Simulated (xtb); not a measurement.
xtb input (GFN1-xTB):

```bash
xtb mol.xyz --gfn 1 --sp --chrg -1 --uhf 0
```
mol.xyz:
```
10

C      0.90052546    -0.56668612     0.03712340
C      2.39178388    -0.21072444     0.02785972
C      0.08456244     0.71356583     0.13061417
H      0.69681967    -1.19993557     0.91006203
H      0.69360926    -1.20636106    -0.84731521
H      3.02621860    -1.10472435    -0.00015858
Cl    -1.77223671     0.11251524    -0.02631381
H      2.63936733     0.39901487    -0.84795219
H      2.64612132     0.37695155     0.91395249
H      0.16465716     1.20536388    -0.85483764
```

Output:

```
-----------------------------------------------------------
     |                   =====================                   |
     |                           x T B                           |
     |                   =====================                   |
     |                         S. Grimme                         |
     |          Mulliken Center for Theoretical Chemistry        |
     |                    University of Bonn                     |
      -----------------------------------------------------------

   xtb is free software: you can redistribute it and/or modify it under
   the terms of the GNU Lesser General Public License as published by
   the Free Software Foundation, either version 3 of the License, or
   (at your option) any later version.

   xtb is distributed in the hope that it will be useful,
   but WITHOUT ANY WARRANTY; without even the implied warranty of
   MERCHANTABILITY or FITNESS FOR A PARTICULAR PURPOSE.  See the
   GNU Lesser General Public License for more details.

   Cite this work as:
   * C. Bannwarth, E. Caldeweyher, S. Ehlert, A. Hansen, P. Pracht,
     J. Seibert, S. Spicher, S. Grimme, WIREs Comput. Mol. Sci., 2020, 11,
     e01493. DOI: 10.1002/wcms.1493

   for GFN2-xTB:
   * C. Bannwarth, S. Ehlert and S. Grimme., J. Chem. Theory Comput., 2019,
     15, 1652-1671. DOI: 10.1021/acs.jctc.8b01176
   for GFN1-xTB:
   * S. Grimme, C. Bannwarth, P. Shushkov, J. Chem. Theory Comput., 2017,
     13, 1989-2009. DOI: 10.1021/acs.jctc.7b00118
   for GFN0-xTB:
   * P. Pracht, E. Caldeweyher, S. Ehlert, S. Grimme, ChemRxiv, 2019, preprint.
     DOI: 10.26434/chemrxiv.8326202.v1
   for GFN-FF:
   * S. Spicher and S. Grimme, Angew. Chem. Int. Ed., 2020, 59, 15665-15673.
     DOI: 10.1002/anie.202004239

   for ALPB and GBSA implicit solvation:
   * S. Ehlert, M. Stahn, S. Spicher, S. Grimme, J. Chem. Theory Comput.,
     2021, 17, 4250-4261. DOI: 10.1021/acs.jctc.1c00471

   for ddCOSMO and CPCM-X implicit solvation:
   * M. Stahn, S. Ehlert, S. Grimme, J. Phys. Chem. A,
     2023, XX, XXXX-XXXX. DOI: 10.1021/acs.jpca.3c04382

   for DFT-D4:
   * E. Caldeweyher, C. Bannwarth and S. Grimme, J. Chem. Phys., 2017,
     147, 034112. DOI: 10.1063/1.4993215
   * E. Caldeweyher, S. Ehlert, A. Hansen, H. Neugebauer, S. Spicher,
     C. Bannwarth and S. Grimme, J. Chem. Phys., 2019, 150, 154122.
     DOI: 10.1063/1.5090222
   * E. Caldeweyher, J.-M. Mewes, S. Ehlert and S. Grimme, Phys. Chem. Chem. Phys.
     2020, 22, 8499-8512. DOI: 10.1039/D0CP00502A

   for sTDA-xTB:
   * S. Grimme and C. Bannwarth, J. Chem. Phys., 2016, 145, 054103.
     DOI: 10.1063/1.4959605

   in the mass-spec context:
   * V. Asgeirsson, C. Bauer and S. Grimme, Chem. Sci., 2017, 8, 4879.
[...]
 SCC setup                      ...        0 min,  0.000 sec (  1.493%)
 Dispersion                     ...        0 min,  0.000 sec (  0.698%)
 classical contributions        ...        0 min,  0.000 sec (  0.313%)
 integral evaluation            ...        0 min,  0.003 sec ( 23.189%)
 iterations                     ...        0 min,  0.004 sec ( 29.478%)
 molecular gradient             ...        0 min,  0.006 sec ( 41.600%)
 printout                       ...        0 min,  0.000 sec (  2.951%)

         :::::::::::::::::::::::::::::::::::::::::::::::::::::
         ::                     SUMMARY                     ::
         :::::::::::::::::::::::::::::::::::::::::::::::::::::
         :: total energy             -13.988343046492 Eh    ::
         :: gradient norm              0.015794037209 Eh/a0 ::
         :: HOMO-LUMO gap              3.543567305775 eV    ::
         ::.................................................::
         :: SCC energy               -14.104543629007 Eh    ::
         :: -> electrostatic           0.107250236137 Eh    ::
         :: repulsion energy           0.119159106180 Eh    ::
         :: dispersion energy         -0.002958523665 Eh    ::
         :: halogen bond corr.         0.000000000000 Eh    ::
         :: add. restraining           0.000000000000 Eh    ::
         :: total charge              -1.000000000000 e     ::
         :::::::::::::::::::::::::::::::::::::::::::::::::::::

           -------------------------------------------------
          |                Property Printout                |
           -------------------------------------------------

    * Orbital Energies and Occupations

         #    Occupation            Energy/Eh            Energy/eV
      -------------------------------------------------------------
         1        2.0000           -0.6516593             -17.7326
         2        2.0000           -0.4709388             -12.8149
         3        2.0000           -0.4215482             -11.4709
         4        2.0000           -0.3767508             -10.2519
         5        2.0000           -0.3695074             -10.0548
         6        2.0000           -0.3482849              -9.4773
         7        2.0000           -0.3189333              -8.6786
         8        2.0000           -0.3039457              -8.2708
         9        2.0000           -0.2814411              -7.6584
        10        2.0000           -0.2736239              -7.4457
        11        2.0000           -0.2615548              -7.1173
        12        2.0000           -0.2377829              -6.4704
        13        2.0000           -0.1302876              -3.5453 (HOMO)
        14                         -0.0000639              -0.0017 (LUMO)
        15                          0.0368371               1.0024
        16                          0.0802304               2.1832
        17                          0.0900114               2.4493
Note: The following floating-point exceptions are signalling: IEEE_DENORMAL
normal termination of xtb
        18                          0.1027203               2.7952
        19                          0.1374742               3.7409
        20                          0.1650770               4.4920
        21                          0.2104464               5.7265
        22                          0.2130511               5.7974
        23                          0.2159811               5.8771
        24                          0.2211329               6.0173
       ...                                ...                  ...
        33                          0.6118052              16.6481
      -------------------------------------------------------------
                  HL-Gap            0.1302237 Eh            3.5436 eV
             Fermi-level           -0.0651758 Eh           -1.7735 eV

  Mulliken/CM5 charges         n(s)   n(p)   n(d)
     1C    -0.00226 -0.10799   1.019  2.983  0.000
     2C    -0.07842 -0.22756   1.002  3.076  0.000
     3C    -0.24697 -0.30123   1.298  2.949  0.000
     4H    -0.02995  0.02472   1.030  0.000  0.000
     5H    -0.02762  0.02492   1.028  0.000  0.000
     6H    -0.02190  0.02836   1.022  0.000  0.000
     7Cl   -0.53201 -0.53747   1.975  5.551  0.006
     8H    -0.00224  0.04894   1.002  0.000  0.000
     9H    -0.00665  0.04496   1.007  0.000  0.000
    10H    -0.05198  0.00233   1.052  0.000  0.000

Wiberg/Mayer (AO) data.
largest (>0.10) Wiberg bond orders for each atom

 ---------------------------------------------------------------------------
     #   Z sym  total        # sym  WBO       # sym  WBO       # sym  WBO
 ---------------------------------------------------------------------------
     1   6 C    3.973 --     3 C    1.018     2 C    1.001     4 H    0.979
                             5 H    0.970
     2   6 C    3.990 --     1 C    1.001     6 H    0.990     8 H    0.989
                             9 H    0.988
     3   6 C    2.826 --    10 H    1.019     1 C    1.018     7 Cl   0.712
     4   1 H    1.038 --     1 C    0.979
     5   1 H    1.014 --     1 C    0.970
     6   1 H    1.013 --     2 C    0.990
     7  17 Cl   0.757 --     3 C    0.712
     8   1 H    1.015 --     2 C    0.989
     9   1 H    1.024 --     2 C    0.988
    10   1 H    1.040 --     3 C    1.019
 ---------------------------------------------------------------------------

Topologies differ in total number of bonds
Writing topology from bond orders to xtbtopo.mol

 dipole moment from electron density (au)
     X       Y       Z
   1.3450  -0.8546  -0.5534  total (Debye):    4.288

           -------------------------------------------------
          | TOTAL ENERGY              -13.988343046492 Eh   |
          | GRADIENT NORM               0.015794037209 Eh/α |
          | HOMO-LUMO GAP               3.543567305775 eV   |
           -------------------------------------------------

------------------------------------------------------------------------
------------------------------------------------------------------------
 total:
 SCF:
```
